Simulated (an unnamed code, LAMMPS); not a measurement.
**How well does each level of theory give the vacancy formation energy of fcc Ni?**

Reference value: 1.79 eV (measured, no zero-point or thermal correction, monovacancy; as tabulated in Nandi et al. (2010), arXiv:0904.3859).

Question: What do MEAM library.meam-Ni, SNAP Ni_Zuo_JPCA2020.snap, PBE, r²SCAN give, and how far is each from the reference?

Answer: 
| level (code) | value (eV) | difference (eV) |
|---|---|---|
| MEAM library.meam-Ni (LAMMPS) | 1.58 | -0.21 |
| SNAP Ni_Zuo_JPCA2020.snap (LAMMPS) | 1.47 | -0.32 |
| PBE (unnamed code) | 1.47 | -0.32 |
| r²SCAN (unnamed code) | 1.52 | -0.27 |

Leaving aside MEAM library.meam-Ni, SNAP Ni_Zuo_JPCA2020.snap, which can be fitted to such values or carry a doubt: The best agreement in this table is that of r²SCAN (-0.27 eV). Within 0.4 eV: PBE, r²SCAN.

Sites in the supercell: MEAM library.meam-Ni 256, SNAP Ni_Zuo_JPCA2020.snap 256, PBE 256, r²SCAN 256. Each level is taken at its own relaxed cell. The unnamed code's density-functional and Hartree–Fock values are scalar-relativistic unless marked +SOC, with PAW data made under PBE.

Empirical potentials (MEAM library.meam-Ni) are fitted to chosen data, which need not cover the solid at hand: agreement can be built in, and what lay outside the fit can be far off. Machine-learned potentials (SNAP Ni_Zuo_JPCA2020.snap) are trained on DFT data, which may include these solids.

Differences are worked out from the printed values.

The unnamed code is a program for electronic structure.
